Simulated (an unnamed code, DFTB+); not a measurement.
Loss of H2O: C2H4O2 → C2H2O + H2O

Species: C2H4O2 (acetic acid) `CC(=O)O`, singlet; C2H2O (ethenone) `C=C=O`, singlet; H2O (water) `O`, singlet. This is a balance of energies; it says nothing on the path, which may need atoms to shift.

Shapes, held fixed at every level: PBE0-D4/def2-TZVP. Flexible molecules stand in one conformer, not always the lowest. Programs: unnamed code, DFTB+ 25.1. The zero-point and thermal change to 298 K, harmonic and unscaled (PBE0-D4/def2-TZVP), is -15.9 kJ/mol.

**What was measured.** Tabulated heats of formation (Active Thermochemical Tables, CRC Handbook of Chemistry and Physics): C2H4O2 -432.2 (CRC); C2H2O -48.6 (ATcT); H2O -241.8 (ATcT) kJ/mol, which give ΔH(298 K) = +141.8 kJ/mol.

| level | kind | ΔH (kJ/mol) | computed − measured | core time (all species) |
| --- | --- | --- | --- | --- |
| DFTB2 | semi-empirical | +105.4 | -36.4 | – |
| PBE-D4/def2-TZVPP | GGA | +143.1 | +1.3 | 4.3 s |
| r2SCAN-D4/def2-TZVPP | meta-GGA | +147.7 | +5.9 | 7.5 s |
| PBE0/def2-SVP | global hybrid | +187.6 | +45.8 | 7 s |
| r2SCAN0-D4/def2-TZVPP | global hybrid | +156.8 | +15.0 | 7.4 s |
| wB97X-V/def2-TZVPP | range-separated hybrid | +157.8 | +16.0 | 11 s |
| B2PLYP/def2-TZVPP | double hybrid | +134.3 | -7.5 | 7.5 s |
| MP2/def2-SVP | perturbation theory | +167.9 | +26.1 | – |
| CCSD(T)/CBS estimate | coupled cluster or CI | +140.3 | -1.5 | 3 min |

Nearest: PBE-D4/def2-TZVPP (+1.3); farthest: PBE0/def2-SVP (+45.8). 4 of 9 levels lie within 10 kJ/mol. The CBS estimate extrapolates MP2 from def2-TZVPP and def2-QZVPP and adds CCSD(T) − MP2 in the triple-zeta set, cores frozen. Core time is wall time times threads, on shared x86 and Arm servers, and rough.

Cost: PBE0-D4/def2-TZVP vibrational analysis in the unnamed code (3 runs), 0.8 to 43 s each on 2 threads. Each time covers all that its run computed. Some hosts were shared, and the unnamed code was a development build.
